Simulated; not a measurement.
Question: PbO2 (rutile, P4_2/mnm) is relaxed with the unnamed program at the PBE level (PAW). What lattice parameters of the conventional cell result?

Answer: a = 5.082 Å, c = 3.444 Å.

Question: Give the free coordinates with the occupied sites.

Answer: In one choice of origin and axes:

```json
[
 {"atom": "Pb", "site": "2a", "symmetry": "m.mm", "x": "0.0000", "y": "0.0000", "z": "0.0000"},
 {"atom": "O", "site": "4f", "symmetry": "m.2m", "x": "0.3080", "y": "0.3080", "z": "0.0000"}
]
```

Question: Is it a metal or does it have a gap at this level?

Answer: No gap at this level.

Measured, for comparison: a (Å) 4.958 [room temperature; as given in Zenji Hiroi, Progress in Solid State Chemistry (2015), arXiv:1503.02262] against 5.082; c (Å) 3.388 [room temperature; as given in Zenji Hiroi, Progress in Solid State Chemistry (2015), arXiv:1503.02262] against 3.444. The calculation is for a static lattice.

The PBE relaxation kept the symmetry of its start; of distortions, only those at the zone centre were tested. Spin–orbit coupling is left out wherever it is not named.

Potentials: the later of the program's two PAW sets.
